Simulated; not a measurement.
# CH4O (methanol) at HF/def2-TZVP

What is the vertical ionisation energy of CH4O (methanol) at HF/def2-TZVP? 

The calculation is run with an electronic-structure code.

55 further runs of the same task are left out: 55 set aside as unsound or not needed.

**What was measured.**

From NIST CCCBDB, for the gas: vertical ionisation energy 10.96 eV.

How close the calculation comes is told below.

## Step 1: The molecule

The species is CH4O (6 atoms), meant as a singlet with charge 0. As SMILES, `CO`. Geometry: relaxed at PBE0-D4/def2-TZVP.

Bond lengths: C1–O2 1.409 Å, C1–H3 1.090 Å, C1–H4 1.097 Å, C1–H5 1.097 Å, O2–H6 0.959 Å. Angles: C1–O2–H6 108.5°, O2–C1–H3 107.0°, O2–C1–H4 112.4°, O2–C1–H5 112.4°, H3–C1–H4 108.1°, H3–C1–H5 108.1°, H4–C1–H5 108.6°.

## Step 2: A single-point energy at HF/def2-TZVP

Input file molecule.yaml:

```yaml
crystal:
  periodic: [false, false, false]
  atoms:
    - {symbol: C, position_ang: [-0.088400, -0.207400, -0.275700]}
    - {symbol: O, position_ang: [-0.165000, 0.316500, 1.030100]}
    - {symbol: H, position_ang: [-0.864700, -0.968400, -0.360900]}
    - {symbol: H, position_ang: [0.878800, -0.683600, -0.479200]}
    - {symbol: H, position_ang: [-0.272700, 0.554400, -1.043400]}
    - {symbol: H, position_ang: [0.512100, 0.988500, 1.129100]}
basis:
  gaussian:
    orbitals: def2-TZVP
accuracy: high
hamiltonian:
  xc: hf
output:
  orbitals: {seedname: orbitals}
```

On the command line:

```sh
$ dft run molecule.yaml --threads 1 --pin off --max-ram 3480MiB --events-out events.jsonl --progress --plain --runs-dir runs
```

Standard output:

```text
Warning: RAYON_NUM_THREADS=1 ignored (pool sized by the plan → 1); use --threads N
Functional definition: HF
  name "HF"
  exchange = exact_x
  correlation = 0
1577 factors; integrals over basis functions are off by at most 3.8e-9 eV
mean field evaluation 1: about -3130.0738 eV, gradient 3.0e1 eV
mean field evaluation 2: about -3130.0749 eV, gradient 3.0e1 eV
mean field evaluation 4: about -3131.8035 eV, gradient 2.6e0 eV
mean field evaluation 8: about -3131.8233 eV, gradient 8.6e-5 eV
mean field -3131.82333559 eV, -115.0923847567 hartree, gradient 6.9e-9 eV, S^2 0.000000; 0 other end points of the search recorded, 0 dependent functions left out
reference -3131.82333559 eV, -115.0923847567 hartree; 9, 9 occupied and 77, 77 virtual orbitals, 1577 factors
Total energy: -3131.82333559 eV, -115.0923847567 hartree
```

Wall time 1.1 s (1 thread of Arm Neoverse V2, shared host); peak memory 0.16 GiB.

## Step 3: The doublet cation at the same level

Input file in.yaml:

```yaml
crystal:
  periodic: [false, false, false]
  atoms:
    - symbol: C
      position_ang: [-0.088400, -0.207400, -0.275700]
    - symbol: O
      position_ang: [-0.165000, 0.316500, 1.030100]
    - symbol: H
      position_ang: [-0.864700, -0.968400, -0.360900]
    - symbol: H
      position_ang: [0.878800, -0.683600, -0.479200]
    - symbol: H
      position_ang: [-0.272700, 0.554400, -1.043400]
    - symbol: H
      position_ang: [0.512100, 0.988500, 1.129100]
basis:
  gaussian: {orbitals: def2-TZVP}
total_charge: 1
magnetization: {spin_polarized: true, initial_magnetization: 1}
hamiltonian: {xc: hf}
accuracy: high
output: {orbitals: {seedname: orbitals}}
```

On the command line:

```sh
$ dft run in.yaml --threads 1 --pin off --max-ram 3480MiB --events-out events.jsonl --progress --plain --runs-dir runs
```

Standard output:

```text
Warning: RAYON_NUM_THREADS=1 ignored (pool sized by the plan → 1); use --threads N
[... 4 set-up lines as earlier in the session ...]
1577 factors; integrals over basis functions are off by at most 3.8e-9 eV
mean field evaluation 1: about -3116.6164 eV, gradient 3.3e1 eV
mean field evaluation 2: about -3116.6175 eV, gradient 3.3e1 eV
mean field evaluation 4: about -3121.3487 eV, gradient 4.3e0 eV
mean field evaluation 8: about -3122.1204 eV, gradient 7.5e-1 eV
mean field evaluation 16: about -3122.1289 eV, gradient 1.6e-8 eV
mean field evaluation 32: about -3119.3506 eV, gradient 2.5e1 eV
mean field -3122.12893371 eV, -114.7361220588 hartree, gradient 1.6e-8 eV, S^2 0.761885; 0 other end points of the search recorded, 0 dependent functions left out
reference -3122.12893371 eV, -114.7361220588 hartree; 9, 8 occupied and 77, 78 virtual orbitals, 1577 factors
Total energy: -3122.12893371 eV, -114.7361220588 hartree
```

Run time: 1.6 s. Hardware: 1 thread of Arm Neoverse V2, shared host; peak memory 0.18 GiB.

## Step 4: Summary of results

At HF/def2-TZVP:

```
                                          quantity          value
                        singlet CH4O: total energy  -115.09238 Eh
                         singlet CH4O: HOMO energy      -12.23 eV
                         singlet CH4O: LUMO energy        3.74 eV
                       singlet CH4O: HOMO–LUMO gap       15.97 eV
                      doublet cation: total energy  -114.73612 Eh
doublet cation: HOMO energy (highest over α and β)      -22.05 eV
 doublet cation: LUMO energy (lowest over α and β)       -7.28 eV
                              doublet cation: ⟨S²⟩          0.762
vertical ionisation energy (to the doublet cation)       9.694 eV
```

What this shows: Removing an electron at fixed nuclei costs 9.69 eV (935 kJ/mol). −ε(HOMO) before ionisation, 12.23 eV, is 2.54 eV above this ionisation energy. The measured vertical value is 10.96 eV (NIST CCCBDB): this level is 1.27 eV (12 %) too low.
